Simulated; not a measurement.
A calculation on 1T (CdI2-type) HfSe2 returned lattice constant a 3.770 Å, lattice parameter c 6.838 Å, formation enthalpy -1.538 eV/atom.

For reference: lattice constant a 3.748 Å (measured, temperature not stated, no zero-point or thermal correction; as tabulated in Björkman (2014), arXiv:1406.2436); lattice parameter c 6.153 Å (measured, temperature not stated, zero-point anharmonic expansion removed (computed with revB86b-DF2); no thermal correction; as tabulated in Björkman (2014), arXiv:1406.2436).

**Question.** Which level of theory produced these numbers?
(A) HSE06
(B) PBE
(C) LDA
(D) PBEsol

**Answer.** A, HSE06

The others give: PBE 3.773 Å, 7.023 Å, -1.341 eV/atom; LDA 3.666 Å, 5.994 Å, -1.322 eV/atom; PBEsol 3.704 Å, 6.204 Å, -1.322 eV/atom.

Unless a cell is named, each level is at its own relaxed cell (HSE06 28.06, LDA 23.26, PBE 28.86, PBEsol 24.57 Å³/atom).

Caveats: an element that serves as reference relaxed to a cell well above its measured volume (PBE); the cell comes from a level without a dispersion term, which matters for the spacing of layers, chains or molecules (PBE, LDA, PBEsol, HSE06). The program's density-functional and Hartree–Fock values are scalar-relativistic unless marked +SOC, with PAW data made under PBE.
